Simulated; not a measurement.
# The cluster AgTe₂ (doublet): a spread of methods and bases

Aim: run the cluster AgTe₂ (doublet) under a spread of inputs, and see what each costs and gives.

Method: the settings change from run to run; program: unnamed code, Gaussian basis.

2 further runs of the same task are left out: 2 set aside as unsound or not needed. Runs told in other sessions of the task aren't counted.

## Step 1: The molecule

The structure was relaxed beforehand with PBE0-D4 in a triple-zeta def2 set. Ag, Te take a core potential in def2 sets; no spin-orbit term is included.

3 atoms, charge 0, spin multiplicity 2.

Atoms are counted from 1 here; the program's logs count them from 0.

Bond lengths: Ag1–Te2 2.717 Å, Ag1–Te3 2.718 Å, Te2–Te3 2.723 Å. Angles: Te2–Ag1–Te3 60.1°, Ag1–Te2–Te3 60.0°, Ag1–Te3–Te2 59.9°.

Geometry (Å):

```xyz
3

Ag   -0.7564    0.1745    1.3624
Te    1.5191   -0.4002   -0.0070
Te   -0.7627    0.2257   -1.3554
```

## Step 2: CAM-B3LYP/def2-TZVPD

This run has atoms shaken by 0.15 Å, D3(BJ) dispersion, the search for lower states set to light.

Contents of in.yaml:

```yaml
crystal:
  periodic: [false, false, false]
  atoms:
    - {symbol: Ag, position_ang: [-0.456122, 0.373594, 1.345481]}
    - {symbol: Te, position_ang: [1.650979, -0.398568, -0.213718]}
    - {symbol: Te, position_ang: [-0.895719, 0.185383, -1.215909]}
basis:
  gaussian: {orbitals: def2-TZVPD}
magnetization: {spin_polarized: true, initial_magnetization: 1}
hamiltonian: {xc: {name: CAM-B3LYP}, dispersion: d3bj}
scf: {lower_state_search: light}
output: {forces: true}
```

Command:

```
> dft run in.yaml --threads 4 --pin off --events-out ev --progress --plain --max-ram 3916MiB
```

The program printed (excerpt; [...] marks lines left out):

```text
Functional definition: CAM-B3LYP
  name "CAM-B3LYP"
  cite "Yanai, Tew & Handy, Chem. Phys. Lett. 393, 51 (2004) doi:10.1016/j.cplett.2004.06.011"
  cite "Iikura, Tsuneda, Yanai & Hirao, J. Chem. Phys. 115, 3540 (2001) doi:10.1063/1.1383587"
  cite "Becke, Phys. Rev. A 38, 3098 (1988) doi:10.1103/PhysRevA.38.3098"
  cite "Lee, Yang & Parr, Phys. Rev. B 37, 785 (1988) doi:10.1103/PhysRevB.37.785"
  cite "Vosko, Wilk & Nusair, Can. J. Phys. 58, 1200 (1980) doi:10.1139/p80-159"
[...]
  # Exact exchange under (alpha + beta erf(omega r))/r, Becke's under what is left of 1/r.
[...]
1312 factors; their error is unknown
326 factors; integrals over basis functions are off by at most 3.7e-5 eV
[...]
mean field -18586.68496671 eV, -683.0480740190 hartree, gradient 1.2e-5 eV, S^2 0.759368; 5 other end points of the search recorded, 0 dependent functions left out
[...]
reference -18586.68507278 eV, -683.0480779172 hartree; 34, 33 occupied and 124, 125 virtual orbitals, 1312 factors
Total energy: -18586.85616041 eV, -683.0543652716 hartree
Atom 0 at    -0.456122     0.373594     1.345481 Å, force     0.022715     0.059486     0.543579 eV/Å
Atom 1 at     1.650979    -0.398568    -0.213718 Å, force    -0.544746     0.116319    -0.285355 eV/Å
Atom 2 at    -0.895719     0.185383    -1.215909 Å, force     0.522032    -0.175805    -0.258224 eV/Å
Dipole moment:    -0.213949     0.132698     0.607013 e Å
```

It took 17 s on 4 threads of Arm Neoverse V2, shared host; peak memory 0.96 GiB.

Largest force 0.626 eV/Å, dipole 3.16 D, ⟨S²⟩ 0.759.

## Step 3: wPBEh/def2-mTZVPP

This run has restricted open-shell orbitals, atoms shaken by 0.15 Å.

Contents of in.yaml:

```yaml
crystal:
  periodic: [false, false, false]
  atoms:
    - {symbol: Ag, position_ang: [-0.643091, 0.150978, 1.244457]}
    - {symbol: Te, position_ang: [1.538240, -0.494342, -0.218530]}
    - {symbol: Te, position_ang: [-0.518581, 0.327092, -1.627709]}
basis:
  gaussian: {orbitals: def2-mTZVPP}
magnetization: {spin_polarized: false, initial_magnetization: 1}
hamiltonian: {xc: {name: wPBEh}}
output: {forces: true}
```

Launched as before.

The program printed (excerpt; [...] marks lines left out):

```text
Functional definition: wPBEh
  name "wPBEh"
  cite "Heyd, Scuseria & Ernzerhof, J. Chem. Phys. 118, 8207 (2003) doi:10.1063/1.1564060"
  cite "Krukau, Vydrov, Izmaylov & Scuseria, J. Chem. Phys. 125, 224106 (2006) doi:10.1063/1.2404663"
  cite "Heyd & Scuseria, J. Chem. Phys. 120, 7274 (2004) doi:10.1063/1.1668634"
  cite "Ernzerhof & Perdew, J. Chem. Phys. 109, 3313 (1998) doi:10.1063/1.476928"
  cite "Perdew, Burke & Ernzerhof, Phys. Rev. Lett. 77, 3865 (1996) doi:10.1103/PhysRevLett.77.3865"
  parent pbe
[...]
1218 factors; integrals over basis functions are off by at most 2.2e-4 eV
69 factors; integrals over basis functions are off by at most 1.5e-5 eV
[...]
mean field -18588.21126945 eV, -683.1041646102 hartree, gradient 1.1e-5 eV, S^2 0.750000; 6 other end points of the search recorded, 0 dependent functions left out
[...]
reference -18588.21130639 eV, -683.1041659675 hartree; 34, 33 occupied and 71, 72 virtual orbitals, 1218 factors
Total energy: -18588.21130639 eV, -683.1041659675 hartree
Atom 0 at    -0.643091     0.150978     1.244457 Å, force     0.020990     0.008752    -0.210002 eV/Å
Atom 1 at     1.538240    -0.494342    -0.218530 Å, force     1.186912    -0.475285     0.829781 eV/Å
Atom 2 at    -0.518581     0.327092    -1.627709 Å, force    -1.207902     0.466534    -0.619779 eV/Å
Dipole moment:    -0.362284     0.076459     0.645251 e Å
```

Wall time 7.5 s (4 threads of Arm Neoverse V2, shared host).

Largest force 1.524 eV/Å, dipole 3.57 D.

## Step 4: PBE0/def2-TZVPD

Contents of in.yaml:

```yaml
crystal:
  periodic: [false, false, false]
  atoms:
    - {symbol: Ag, position_ang: [-0.756389, 0.174546, 1.362374]}
    - {symbol: Te, position_ang: [1.519078, -0.400246, -0.006966]}
    - {symbol: Te, position_ang: [-0.762689, 0.225700, -1.355408]}
basis:
  gaussian: {orbitals: def2-TZVPD}
magnetization: {spin_polarized: true, initial_magnetization: 1}
hamiltonian: {xc: {name: PBE0}}
scf: {omitted_lower_state_checks: [starts]}
```

Launched as before.

The program printed (excerpt; [...] marks lines left out):

```text
Functional definition: PBE0
  name "PBE0"
  cite "Adamo & Barone, J. Chem. Phys. 110, 6158 (1999) doi:10.1063/1.478522"
  cite "Perdew, Burke & Ernzerhof, Phys. Rev. Lett. 77, 3865 (1996) doi:10.1103/PhysRevLett.77.3865"
  parent pbe
[...]
1340 factors; their error is unknown
[...]
mean field -18588.61660139 eV, -683.1190602842 hartree, gradient 1.2e-5 eV, S^2 0.756894; 0 other end points of the search recorded, 0 dependent functions left out
reference -18588.61663521 eV, -683.1190615269 hartree; 34, 33 occupied and 124, 125 virtual orbitals, 1340 factors
Total energy: -18588.61663521 eV, -683.1190615269 hartree
Checks for a lower state left out: starts
```

Run time: 6.5 s. Hardware: 4 threads of Arm Neoverse V2, shared host; peak memory 0.62 GiB.

⟨S²⟩ 0.757.

## Step 5: BLYP/def2-SVP

Options: D4 dispersion, the search for lower states set to off.

in.yaml: that of step 4 with these lines changed.

```diff
@@ -7,5 +7,5 @@
 basis:
-  gaussian: {orbitals: def2-TZVPD}
+  gaussian: {orbitals: def2-SVP}
 magnetization: {spin_polarized: true, initial_magnetization: 1}
-hamiltonian: {xc: {name: PBE0}}
-scf: {omitted_lower_state_checks: [starts]}
+hamiltonian: {xc: {name: BLYP}, dispersion: d4}
+scf: {lower_state_search: off}
```

Launched as before.

The program printed (excerpt; [...] marks lines left out):

```text
Functional definition: BLYP
  name "BLYP"
  cite "Becke, Phys. Rev. A 38, 3098 (1988) doi:10.1103/PhysRevA.38.3098"
  cite "Lee, Yang & Parr, Phys. Rev. B 37, 785 (1988) doi:10.1103/PhysRevB.37.785"
[...]
922 factors; their error is unknown
[...]
mean field -18582.78718319 eV, -682.9048331166 hartree, gradient 2.6e-6 eV, S^2 0.751511; 0 other end points of the search recorded, 0 dependent functions left out
reference -18582.78746325 eV, -682.9048434088 hartree; 34, 33 occupied and 49, 50 virtual orbitals, 922 factors
Total energy: -18583.11271101 eV, -682.9167960436 hartree
Checks for a lower state left out: stability, starts, cluster_reference, orbital_swaps, neighbouring_geometries, increment
```

Wall time 0.9 s (4 threads of Arm Neoverse V2, shared host).

⟨S²⟩ 0.752.

## Step 6: The runs in one table

```csv
level,charge,multiplicity,geometry,functions,energy (eV),time
CAM-B3LYP/def2-TZVPD,0,2,shaken,158,-18586.856,17 s
wPBEh/def2-mTZVPP,0,2,shaken,105,-18588.211,7.5 s
PBE0/def2-TZVPD,0,2,relaxed,158,-18588.617,6.5 s
BLYP/def2-SVP,0,2,relaxed,83,-18583.113,0.9 s
```

## Step 7: Summary of results

| quantity | value |
| --- | --- |
| runs | 4 |
| quickest | BLYP/def2-SVP, 0.9 s |
| slowest | CAM-B3LYP/def2-TZVPD, 17 s |
| spread of total energies, same state and geometry | 5.5 eV |

What this shows: CAM-B3LYP/def2-TZVPD took 18 times as long as BLYP/def2-SVP. The jobs differ in tasks and options as well as level. Total energies at one charge and spin differ by 6 eV between levels, so only differences within one level mean anything.
